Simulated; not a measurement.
Computed properties of Si$_{2}$Mo

Si2Mo:
```xyz
3
Lattice="-1.6008 1.6008 3.9093 1.6008 -1.6008 3.9093 1.6008 1.6008 -3.9093" Properties=species:S:1:pos:R:3 pbc="T T T"
Mo     0.0000     0.0000     0.0000
Si     0.0000     0.0000     2.6214
Si     0.0000     0.0000     5.1973
```

Space group I4/mmm (No. 139), MoSi2 or CaC2 type; conventional cell a = b = 3.202 Å, c = 7.819 Å, α = β = γ = 90.00°.

Method: DFT-r²SCAN with PAW potentials. The cell and atoms are relaxed at this level. Other levels are named where they apply.

### Cell and energy

```
Quantity                                                      Result
-----------------------------------------------------  -------------
Volume per atom                                             13.36 Å³
Density                                                   6.30 g/cm³
Formation energy from the elements (no fitted shifts)  -0.47 eV/atom
```

### Electronic structure

```
Quantity                                                                     Value
------------------------------------  --------------------------------------------
Electronic character                                             metallic (no gap)
Density of states at the Fermi level  0.07 states/eV per atom (mean over ±0.08 eV)
Gap with spin–orbit coupling                                       none (metallic)
```

### Mechanics

```
Property                             Result
----------------------------------  -------
Bulk modulus (Birch–Murnaghan fit)  217 GPa
Pressure derivative B′                  4.5
```

### Charges

```
Property                      Value
-------------  --------------------
Bader charges  Mo +0.16, Si -0.08 e
```

Measured values beside these (the calculation is for a static lattice, so differences also hold thermal and zero-point effects unless the basis says static lattice):

| quantity | measured | r²SCAN | basis and source |
|---|---|---|---|
| a (Å) | 3.205 | 3.202 | temperature not stated; as given in Orest Pavlosiuk, Przemysław Wojciech Swatek, Jian-Ping Wang et al., Physical review. B. (2022), arXiv:2202.05362 |
| c (Å) | 7.845 | 7.819 | temperature not stated; as given in Orest Pavlosiuk, Przemysław Wojciech Swatek, Jian-Ping Wang et al., Physical review. B. (2022), arXiv:2202.05362 |
| ΔH_f (eV/atom) | -0.50 | -0.47 | room temperature; 298 K; as given in Amanda Wang, Ryan Kingsbury, Matthew McDermott et al., Scientific Reports (2021), doi:10.1038/s41598-021-94550-5 |

Symmetry was held in the r²SCAN relaxation. No spin polarisation was allowed. The references are the lowest solids computed at this level, not always the standard phases. Scalar-relativistic: spin–orbit coupling is off unless named, which matters more the heavier the elements.

Potentials: the later of the program's two PAW sets.
